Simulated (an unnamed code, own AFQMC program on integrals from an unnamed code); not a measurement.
**BNH+ (singlet): AFQMC on the coupled-cluster ladder, cc-pVQZ**

How near does AFQMC come to the top of the ladder for BNH+ (singlet)?

Computed with the unnamed code, Gaussian basis, and an in-house AFQMC program on its integrals; all values are calculated. Level: cc-pVQZ, frozen cores.

The runs, in order: CCSD(T) on RHF; PBE (unrestricted); CCSDT(Q) on RHF; CCSD(T) on RHF; CCSD(T) on RHF; r2SCAN (unrestricted); PBE0 (unrestricted); B3LYP (unrestricted); wB97M-V (unrestricted); B2PLYP (unrestricted); Phaseless AFQMC, CISD trial on RHF; UHF; CCSD(T) on UHF; CCSDT(Q) on UHF; Phaseless AFQMC, CISD trial on UHF.

1 further run of the same task is left out (it didn't finish).

## 1. The system

The geometry is a PBE0/def2-TZVP stationary point (not a proven minimum) of the parent state, kept for this charge and spin.

3 atoms, charge 1, spin multiplicity 1.

Atoms are counted from 1 here; the program's logs count them from 0.

Bond lengths: B1–N2 1.234 Å, N2–H3 0.993 Å. Angles: B1–N2–H3 180.0°.

## 2. CCSD(T) on RHF

The input, in.yaml:

```yaml
crystal:
  periodic: [false, false, false]
  atoms:
    - {symbol: B, position_ang: [0.000000, 0.000000, 1.153245]}
    - {symbol: N, position_ang: [0.000000, 0.000000, -0.080303]}
    - {symbol: H, position_ang: [0.000000, 0.000000, -1.072942]}
basis:
  gaussian: {orbitals: cc-pVQZ}
total_charge: 1
magnetization: {spin_polarized: false}
correlation: {method: ccsd_t, electrons: outside_noble_gas, hamiltonian_folder: ham}
```

Command:

```sh
$ dft run in.yaml --threads 1 --pin off --events-out ev --progress --plain --max-ram 16896MiB --backend cuda --devices 0, --max-vram 18GiB
```

The log of the run, shortened:

```text
Functional definition: HF
  name "HF"
  cite "Fock, Z. Phys. 61, 126 (1930) doi:10.1007/BF01340294"
  parent pbe
[...]
845 factors; integrals over basis functions are off by at most 9.6e-4 eV
[...]
mean field -2156.41914670 eV, -79.2469419677 hartree, gradient 1.5e-6 eV, S^2 0.000000; 5 other end points of the search recorded, 0 dependent functions left out; unrestricted orbitals would lower it
[...]
determinant -2156.41914670 eV, -79.2469419677 hartree, with singles and doubles -2164.64080630 eV, -79.5490823852 hartree
determinant -2151.44504368 eV, -79.0641470533 hartree, with singles and doubles -2158.04575956 eV, -79.3067188881 hartree
unrestricted determinant -2158.40322712 eV, -79.3198555784 hartree, S^2 1.0402
2 core orbitals not correlated: weight in the atoms' cores, before any rotation towards them, 1.000 or more for the frozen orbitals, at most 0.000 for the correlated occupied ones
reference -2156.41914670 eV, -79.2469419677 hartree; 4, 4 occupied and 134, 134 virtual orbitals, 845 factors
second order -8.06489572 eV of doubles, -0.00000000 eV of singles
cycle   1  -8.00746660 eV  change   -6.6e-1 eV  update   2.6e-2
[...]
cycle   9  -8.05381965 eV  change   -2.7e-7 eV  update   3.3e-6
perturbative correction -0.43550972 eV, -0.0160046871 hartree
Total energy: -2164.90847607 eV, -79.5589190679 hartree
```

Run time: 5.5 s. Hardware: 1 × NVIDIA H100 80GB HBM3 with 1 thread of AMD EPYC 7R13 (Zen 3), shared host; peak host memory 2 GiB.

From the report: correlation -8.4893 eV; T1 0.019; largest double amplitude 0.08.

This run also writes the integrals to the folder ham.

## 3. PBE (unrestricted)

Changes to in.yaml since step 2:

```diff
@@ -9,3 +9,4 @@
 total_charge: 1
-magnetization: {spin_polarized: false}
-correlation: {method: ccsd_t, electrons: outside_noble_gas, hamiltonian_folder: ham}
+magnetization: {spin_polarized: true, initial_magnetization: 0}
+hamiltonian: {xc: {name: PBE}}
+output: {orbitals: {seedname: orbitals}}
```

Command:

```sh
$ dft run in.yaml --threads 1 --pin off --events-out ev --progress --plain --max-ram 5632MiB --backend cpu
```

The log of the run, shortened:

```text
Functional definition: PBE
  name "PBE"
  cite "Perdew, Burke & Ernzerhof, Phys. Rev. Lett. 77, 3865 (1996) doi:10.1103/PhysRevLett.77.3865"
  parent pbe
[...]
415 factors; their error is unknown
[...]
mean field -2166.52672803 eV, -79.6183887307 hartree, gradient 4.6e-6 eV, S^2 0.600744; 16 other end points of the search recorded, 0 dependent functions left out
reference -2166.52675937 eV, -79.6183898822 hartree; 6, 6 occupied and 134, 134 virtual orbitals, 415 factors
Total energy: -2166.52675937 eV, -79.6183898822 hartree
```

Run time: 11 s. Hardware: 1 thread of AMD EPYC 7R13 (Zen 3), shared host; peak memory 2 GiB.

From the report: ⟨S²⟩ of the determinant 0.601 (pure singlet: 0.00). The determinant is far from a pure spin state, so its energy mixes those of several spin states (harmless only where they are near-degenerate, as at dissociation).

## 4. CCSDT(Q) on RHF

Changes to in.yaml since step 3:

```diff
@@ -9,4 +9,3 @@
 total_charge: 1
-magnetization: {spin_polarized: true, initial_magnetization: 0}
-hamiltonian: {xc: {name: PBE}}
-output: {orbitals: {seedname: orbitals}}
+magnetization: {spin_polarized: false}
+correlation: {method: ccsdt_q, electrons: outside_noble_gas}
```

Command:

```sh
$ dft run in.yaml --threads 1 --pin off --events-out ev --progress --plain --max-ram 16896MiB --backend cuda --devices 0, --max-vram 18GiB
```

The log of the run, shortened:

```text
Functional definition: HF
  name "HF"
  cite "Fock, Z. Phys. 61, 126 (1930) doi:10.1007/BF01340294"
  parent pbe
[...]
1669 factors; integrals over basis functions are off by at most 1.5e-7 eV
[...]
mean field -2156.41914661 eV, -79.2469419647 hartree, gradient 1.4e-6 eV, S^2 0.000000; 5 other end points of the search recorded, 0 dependent functions left out; unrestricted orbitals would lower it
[...]
determinant -2156.41914661 eV, -79.2469419647 hartree, with singles and doubles -2164.64081114 eV, -79.5490825630 hartree
determinant -2151.44504380 eV, -79.0641470580 hartree, with singles and doubles -2158.04577910 eV, -79.3067196059 hartree
unrestricted determinant -2158.40322716 eV, -79.3198555799 hartree, S^2 1.0401
2 core orbitals not correlated: weight in the atoms' cores, before any rotation towards them, 1.000 or more for the frozen orbitals, at most 0.000 for the correlated occupied ones
reference -2156.41914661 eV, -79.2469419647 hartree; 4, 4 occupied and 134, 134 virtual orbitals, 1669 factors
second order -8.06490004 eV of doubles, -0.00000000 eV of singles
cycle   1  -7.71539011 eV  change    3.5e-1 eV  update   1.0e-1
[...]
cycle  16  -8.49049068 eV  change   -1.3e-8 eV  update   4.4e-7
perturbative correction -0.03773275 eV, -0.0013866529 hartree
Total energy: -2164.94737004 eV, -79.5603483950 hartree
```

Run time: 16 s. Hardware: 1 × NVIDIA H100 80GB HBM3 with 1 thread of AMD EPYC 7R13 (Zen 3), shared host; peak host memory 2 GiB.

From the report: correlation -8.5282 eV; T1 0.019; largest double amplitude 0.09.

## 5. CCSD(T) on RHF

Changes to in.yaml since step 4:

```diff
@@ -7,5 +7,5 @@
 basis:
-  gaussian: {orbitals: cc-pVQZ}
+  gaussian: {orbitals: def2-TZVPP}
 total_charge: 1
 magnetization: {spin_polarized: false}
-correlation: {method: ccsdt_q, electrons: outside_noble_gas}
+correlation: {method: ccsd_t, electrons: outside_noble_gas}
```

The command is unchanged.

The log of the run, shortened:

```text
Functional definition: HF
  name "HF"
  cite "Fock, Z. Phys. 61, 126 (1930) doi:10.1007/BF01340294"
  parent pbe
[...]
470 factors; integrals over basis functions are off by at most 9.7e-4 eV
[...]
mean field -2156.34742404 eV, -79.2443062087 hartree, gradient 8.1e-7 eV, S^2 0.000000; 5 other end points of the search recorded, 0 dependent functions left out; unrestricted orbitals would lower it
[...]
determinant -2156.34742404 eV, -79.2443062087 hartree, with singles and doubles -2164.04970600 eV, -79.5273598499 hartree
determinant -2151.35575194 eV, -79.0608656424 hartree, with singles and doubles -2157.46695269 eV, -79.2854481276 hartree
unrestricted determinant -2158.32289388 eV, -79.3169033861 hartree, S^2 1.0400
2 core orbitals not correlated: weight in the atoms' cores, before any rotation towards them, 1.000 or more for the frozen orbitals, at most 0.000 for the correlated occupied ones
reference -2156.34742404 eV, -79.2443062087 hartree; 4, 4 occupied and 70, 70 virtual orbitals, 470 factors
second order -7.54714472 eV of doubles, -0.00000000 eV of singles
cycle   1  -7.59903684 eV  change   -4.5e-1 eV  update   2.4e-2
[...]
cycle   9  -7.63100755 eV  change    5.7e-6 eV  update   4.2e-6
perturbative correction -0.40024071 eV, -0.0147085746 hartree
Total energy: -2164.37867230 eV, -79.5394491384 hartree
```

Wall time 4.9 s (1 × NVIDIA H100 80GB HBM3 with 1 thread of AMD EPYC 7R13 (Zen 3), shared host); peak host memory 2 GiB.

From the report: correlation -8.0312 eV; T1 0.020; largest double amplitude 0.08.

## 6. CCSD(T) on RHF

Changes to in.yaml since step 5:

```diff
@@ -7,3 +7,3 @@
 basis:
-  gaussian: {orbitals: def2-TZVPP}
+  gaussian: {orbitals: "def2-QZVPP.json"}
 total_charge: 1
```

The command is unchanged.

The log of the run, shortened:

```text
Functional definition: HF
  name "HF"
  cite "Fock, Z. Phys. 61, 126 (1930) doi:10.1007/BF01340294"
  parent pbe
[...]
882 factors; integrals over basis functions are off by at most 9.6e-4 eV
[...]
mean field -2156.43887138 eV, -79.2476668365 hartree, gradient 2.8e-6 eV, S^2 0.000000; 6 other end points of the search recorded, 0 dependent functions left out; unrestricted orbitals would lower it
[...]
determinant -2156.43887138 eV, -79.2476668365 hartree, with singles and doubles -2164.63818534 eV, -79.5489860667 hartree
determinant -2151.46562743 eV, -79.0649034921 hartree, with singles and doubles -2158.04720171 eV, -79.3067718860 hartree
unrestricted determinant -2158.42633607 eV, -79.3207048168 hartree, S^2 1.0402
2 core orbitals not correlated: weight in the atoms' cores, before any rotation towards them, 1.000 or more for the frozen orbitals, at most 0.000 for the correlated occupied ones
reference -2156.43887138 eV, -79.2476668365 hartree; 4, 4 occupied and 138, 138 virtual orbitals, 882 factors
second order -8.04470103 eV of doubles, -0.00000000 eV of singles
cycle   1  -7.99108951 eV  change   -6.4e-1 eV  update   2.6e-2
[...]
cycle   9  -8.03667121 eV  change   -1.5e-6 eV  update   2.9e-6
perturbative correction -0.43447977 eV, -0.0159668370 hartree
Total energy: -2164.91002236 eV, -79.5589758932 hartree
```

Run time: 4.1 s. Hardware: 1 × NVIDIA H100 80GB HBM3 with 1 thread of AMD EPYC 7R13 (Zen 3), shared host; peak host memory 2 GiB.

From the report: correlation -8.4712 eV; T1 0.019; largest double amplitude 0.07.

## 7. r2SCAN (unrestricted)

Changes to in.yaml since step 6:

```diff
@@ -7,5 +7,5 @@
 basis:
-  gaussian: {orbitals: "def2-QZVPP.json"}
+  gaussian: {orbitals: cc-pVQZ}
 total_charge: 1
-magnetization: {spin_polarized: false}
-correlation: {method: ccsd_t, electrons: outside_noble_gas}
+magnetization: {spin_polarized: true, initial_magnetization: 0}
+hamiltonian: {xc: {name: r2SCAN}}
```

Command:

```sh
$ dft run in.yaml --threads 1 --pin off --events-out ev --progress --plain --max-ram 5632MiB --backend cpu
```

The log of the run, shortened:

```text
Functional definition: r2SCAN
  name "r2SCAN"
  cite "Furness, Kaplan, Ning, Perdew & Sun, J. Phys. Chem. Lett. 11, 8208 (2020) doi:10.1021/acs.jpclett.0c02405"
  cite "Furness, Kaplan, Ning, Perdew & Sun, J. Phys. Chem. Lett. 11, 9248 (2020) doi:10.1021/acs.jpclett.0c03077"
  parent r2scan
[...]
415 factors; their error is unknown
[...]
mean field -2168.19651102 eV, -79.6797521238 hartree, gradient 6.0e-6 eV, S^2 1.020654; 13 other end points of the search recorded, 0 dependent functions left out
reference -2168.19652134 eV, -79.6797525028 hartree; 6, 6 occupied and 134, 134 virtual orbitals, 415 factors
Total energy: -2168.19652134 eV, -79.6797525028 hartree
```

Wall time 24 s (1 thread of AMD EPYC 7R13 (Zen 3), shared host); peak memory 2 GiB.

From the report: ⟨S²⟩ of the determinant 1.021 (pure singlet: 0.00). The determinant is far from a pure spin state, so its energy mixes those of several spin states (harmless only where they are near-degenerate, as at dissociation).

## 8. PBE0 (unrestricted)

Changes to in.yaml since step 7:

```diff
@@ -10,2 +10,3 @@
 magnetization: {spin_polarized: true, initial_magnetization: 0}
-hamiltonian: {xc: {name: r2SCAN}}
+hamiltonian: {xc: {name: PBE0}}
+output: {orbitals: {seedname: orbitals}}
```

Launched as before.

The log of the run, shortened:

```text
Functional definition: PBE0
  name "PBE0"
  cite "Adamo & Barone, J. Chem. Phys. 110, 6158 (1999) doi:10.1063/1.478522"
  cite "Perdew, Burke & Ernzerhof, Phys. Rev. Lett. 77, 3865 (1996) doi:10.1103/PhysRevLett.77.3865"
  parent pbe
[...]
420 factors; their error is unknown
[...]
mean field -2166.63429699 eV, -79.6223418169 hartree, gradient 4.3e-6 eV, S^2 1.014131; 6 other end points of the search recorded, 0 dependent functions left out
reference -2166.63432066 eV, -79.6223426867 hartree; 6, 6 occupied and 134, 134 virtual orbitals, 420 factors
Total energy: -2166.63432066 eV, -79.6223426867 hartree
```

It took 8.5 s on 1 thread of AMD EPYC 7R13 (Zen 3), shared host; peak memory 2.2 GiB.

From the report: ⟨S²⟩ of the determinant 1.014 (pure singlet: 0.00). The determinant is far from a pure spin state, so its energy mixes those of several spin states (harmless only where they are near-degenerate, as at dissociation).

## 9. B3LYP (unrestricted)

Changes to in.yaml since step 8:

```diff
@@ -10,3 +10,2 @@
 magnetization: {spin_polarized: true, initial_magnetization: 0}
-hamiltonian: {xc: {name: PBE0}}
-output: {orbitals: {seedname: orbitals}}
+hamiltonian: {xc: {name: B3LYP}}
```

The command is unchanged.

The log of the run, shortened:

```text
Functional definition: B3LYP
  name "B3LYP"
  cite "Stephens, Devlin, Chabalowski & Frisch, J. Phys. Chem. 98, 11623 (1994) doi:10.1021/j100096a001"
  cite "Becke, Phys. Rev. A 38, 3098 (1988) doi:10.1103/PhysRevA.38.3098"
  cite "Lee, Yang & Parr, Phys. Rev. B 37, 785 (1988) doi:10.1103/PhysRevB.37.785"
  cite "Vosko, Wilk & Nusair, Can. J. Phys. 58, 1200 (1980) doi:10.1139/p80-159"
[...]
415 factors; their error is unknown
[...]
mean field -2169.49480823 eV, -79.7274636659 hartree, gradient 4.3e-6 eV, S^2 0.911528; 9 other end points of the search recorded, 0 dependent functions left out
reference -2169.49497778 eV, -79.7274698969 hartree; 6, 6 occupied and 134, 134 virtual orbitals, 415 factors
Total energy: -2169.49497778 eV, -79.7274698969 hartree
```

It took 13 s on 1 thread of AMD EPYC 7R13 (Zen 3), shared host; peak memory 2.2 GiB.

From the report: ⟨S²⟩ of the determinant 0.912 (pure singlet: 0.00). The determinant is far from a pure spin state, so its energy mixes those of several spin states (harmless only where they are near-degenerate, as at dissociation).

## 10. wB97M-V (unrestricted)

Changes to in.yaml since step 9:

```diff
@@ -10,2 +10,3 @@
 magnetization: {spin_polarized: true, initial_magnetization: 0}
-hamiltonian: {xc: {name: B3LYP}}
+hamiltonian: {xc: {name: wB97M-V}}
+output: {orbitals: {seedname: orbitals}}
```

Same command.

The log of the run, shortened:

```text
Functional definition: wB97M-V
  name "wB97M-V"
  cite "Mardirossian & Head-Gordon, J. Chem. Phys. 144, 214110 (2016) doi:10.1063/1.4952647"
  cite "Becke, J. Chem. Phys. 107, 8554 (1997) doi:10.1063/1.475007"
  cite "Vydrov & Van Voorhis, J. Chem. Phys. 133, 244103 (2010) doi:10.1063/1.3521275"
  # Of w^i u^j: cxij and so on, Table III.
[...]
  gx(w, u) = 1 - cx + cx01*u + cx10*w
  gss(w, u) = css00 + css04*u^4 + css10*w + css20*w^2 + css43*w^4*u^3
  gos(w, u) = cos00 + cos10*w + (cos20 + cos21*u)*w^2 + (cos60 + cos61*u)*w^6
[...]
      + integral(e_c_pw_mod_opposite_spin*gos(b97_w_opposite, b97_u_opposite)) + vv10(b, c)
415 factors; their error is unknown
127 factors; integrals over basis functions are off by at most 2.4e-5 eV
[...]
mean field -2168.51860462 eV, -79.6915888449 hartree, gradient 2.1e-6 eV, S^2 0.986323; 10 other end points of the search recorded, 0 dependent functions left out
reference -2168.51863724 eV, -79.6915900439 hartree; 6, 6 occupied and 134, 134 virtual orbitals, 415 factors
Total energy: -2168.51863724 eV, -79.6915900439 hartree
```

Wall time 27 s (1 thread of AMD EPYC 7R13 (Zen 3), shared host); peak memory 2.2 GiB.

From the report: ⟨S²⟩ of the determinant 0.986 (pure singlet: 0.00). The determinant is far from a pure spin state, so its energy mixes those of several spin states (harmless only where they are near-degenerate, as at dissociation).

## 11. B2PLYP (unrestricted)

Changes to in.yaml since step 10:

```diff
@@ -10,3 +10,3 @@
 magnetization: {spin_polarized: true, initial_magnetization: 0}
-hamiltonian: {xc: {name: wB97M-V}}
-output: {orbitals: {seedname: orbitals}}
+hamiltonian: {xc: {name: B2PLYP}}
+correlation: {electrons: outside_noble_gas}
```

Launched as before.

The log of the run, shortened:

```text
Functional definition: B2PLYP
  name "B2PLYP"
  cite "Grimme, J. Chem. Phys. 124, 034108 (2006) doi:10.1063/1.2148954"
  cite "Becke, Phys. Rev. A 38, 3098 (1988) doi:10.1103/PhysRevA.38.3098"
  cite "Lee, Yang & Parr, Phys. Rev. B 37, 785 (1988) doi:10.1103/PhysRevB.37.785"
[...]
845 factors; integrals over basis functions are off by at most 9.6e-4 eV
[...]
mean field -2165.80220246 eV, -79.5917629069 hartree, gradient 1.6e-6 eV, S^2 1.015885; 7 other end points of the search recorded, 0 dependent functions left out
2 core orbitals not correlated: weight in the atoms' cores, before any rotation towards them, 1.000 or more for the frozen orbitals, at most 0.000 for the correlated occupied ones
reference -2165.80230932 eV, -79.5917668342 hartree; 4, 4 occupied and 134, 134 virtual orbitals, 845 factors
second order -7.05344402 eV of doubles, -0.00000000 eV of singles
Total energy: -2167.70673921 eV, -79.6617533416 hartree
```

Wall time 12 s (1 thread of AMD EPYC 7R13 (Zen 3), shared host); peak memory 2.2 GiB.

From the report: ⟨S²⟩ of the determinant 1.016 (pure singlet: 0.00). The determinant is far from a pure spin state, so its energy mixes those of several spin states (harmless only where they are near-degenerate, as at dissociation).

## 12. Phaseless AFQMC, CISD trial on RHF

It reads the integrals that the CCSD(T) run on this determinant wrote.

Command:

```sh
$ afqmc ham --method phaseless --trial cisd --walkers 400 --populations 10 --least-time 60 --time-step 0.005 --steps-per-block 50 --equilibration-blocks 28 --max-blocks 4000 --target-error 0.00017 --factor-cut 1e-05 --seed 9324 --release-times 0.24,0.51,0.99,1.62,2.4 --release-step 0.03 --release-every 3 --taylor-order 6
```

The log of the run:

```text
orbitals 138  electrons 4 4  factors 845 of 845
reference energy -79.24694197 Eh
CCSD correlation -0.29597237 Eh in 11 cycles, weight of the determinant in the CISD state 0.8956
energy of the start -79.542929 Eh
 block  time / (1/Eh)  mean weight  energy / Eh
     1     0.250  0.9996  -79.543367
     2     0.500  0.9991  -79.546699
     3     0.750  0.9996  -79.549067
     4     1.000  0.9990  -79.551664
     5     1.250  0.9988  -79.554174
     6     1.500  0.9978  -79.558102
     7     1.750  0.9998  -79.559773
     8     2.000  0.9996  -79.556690
     9     2.250  0.9996  -79.556345
    10     2.500  1.0000  -79.557431
    18     4.500  1.0005  -79.558755
    35     8.750  1.0000  -79.556828
    52    13.000  0.9988  -79.557421
    69    17.250  1.0006  -79.562824
    86    21.500  0.9999  -79.556706
   103    25.750  0.9987  -79.556188
   120    30.000  1.0009  -79.552399
   137    34.250  1.0003  -79.558669
   154    38.500  1.0019  -79.557658
   171    42.750  0.9995  -79.561222
   188    47.000  1.0007  -79.572228
   205    51.250  1.0008  -79.553997
   222    55.500  1.0000  -79.556420
   239    59.750  0.9997  -79.560124
   256    64.000  1.0011  -79.563579
   273    68.250  1.0018  -79.557903
   290    72.500  1.0008  -79.556357
   307    76.750  0.9992  -79.560405
   324    81.000  0.9996  -79.580621
   341    85.250  1.0002  -79.553720
   358    89.500  0.9992  -79.563849
   375    93.750  0.9998  -79.553470
   392    98.000  1.0007  -79.558867
   409   102.250  1.0002  -79.556435
   426   106.500  0.9998  -79.555977
   443   110.750  1.0001  -79.558760
   460   115.000  0.9999  -79.555578
   477   119.250  0.9992  -79.553489
   494   123.500  1.0002  -79.556132
   511   127.750  1.0001  -79.563854
   528   132.000  0.9991  -79.558710
   545   136.250  0.9984  -79.560176
   562   140.500  0.9995  -79.564723
   579   144.750  1.0004  -79.559408
   596   149.000  1.0004  -79.554752
   613   153.250  1.0009  -79.558568
   630   157.500  1.0001  -79.558437
   647   161.750  1.0017  -79.562004
   664   166.000  0.9991  -79.567982
   681   170.250  0.9983  -79.560419
   698   174.500  1.0011  -79.560353
error from the spread of 10 populations
released: time / (1/Eh)  energy / Eh  error  mean overlap
  0.24  -79.560998  0.000264  0.9960
  0.51  -79.561172  0.000348  0.9908
  0.99  -79.561532  0.000230  0.9838
  1.62  -79.561551  0.000672  0.9779
  2.40  -79.562263  0.001334  0.9549
energy -79.560078 +/- 0.000342 Eh
```

Energy -2164.9400 ± 0.0093 eV. Caveats: constraint bias not in the error; error above the target.

## 13. UHF

Changes to in.yaml since step 11:

```diff
@@ -10,3 +10,3 @@
 magnetization: {spin_polarized: true, initial_magnetization: 0}
-hamiltonian: {xc: {name: B2PLYP}}
-correlation: {electrons: outside_noble_gas}
+hamiltonian: {xc: hf}
+output: {orbitals: {seedname: orbitals}}
```

Command:

```sh
$ dft run in.yaml --threads 1 --pin off --events-out ev --progress --plain --max-ram 16896MiB --backend cuda --devices 0, --max-vram 18GiB
```

The log of the run:

```text
Functional definition: HF
  name "HF"
  cite "Fock, Z. Phys. 61, 126 (1930) doi:10.1007/BF01340294"
  parent pbe
  exchange = exact_x
  correlation = 0
514 factors; their error is unknown
mean field evaluation 1: about -2144.5959 eV, gradient 5.3e1 eV
mean field evaluation 2: about -2143.9261 eV, gradient 5.3e1 eV
mean field evaluation 4: about -2156.3795 eV, gradient 1.5e0 eV
mean field evaluation 8: about -2156.4128 eV, gradient 1.5e-2 eV
mean field evaluation 16: about -2156.4663 eV, gradient 1.5e0 eV
mean field evaluation 32: about -2158.4032 eV, gradient 1.3e-5 eV
mean field evaluation 64: about -2158.1645 eV, gradient 3.4e0 eV
mean field evaluation 96: about -2148.0842 eV, gradient 5.0e0 eV
mean field evaluation 128: about -2156.4191 eV, gradient 1.2e-3 eV
mean field -2158.40321030 eV, -79.3198549601 hartree, gradient 1.3e-5 eV, S^2 1.040149; 4 other end points of the search recorded, 0 dependent functions left out
reference -2158.40321030 eV, -79.3198549601 hartree; 6, 6 occupied and 134, 134 virtual orbitals, 514 factors
Total energy: -2158.40321030 eV, -79.3198549601 hartree
```

Run time: 3 s. Hardware: 1 × NVIDIA H100 80GB HBM3 with 1 thread of AMD EPYC 7R13 (Zen 3), shared host; peak host memory 2.2 GiB.

From the report: ⟨S²⟩ of the determinant 1.040 (pure singlet: 0.00). The determinant is far from a pure spin state, so its energy mixes those of several spin states (harmless only where they are near-degenerate, as at dissociation).

(Part 1 of 2 ends here.)
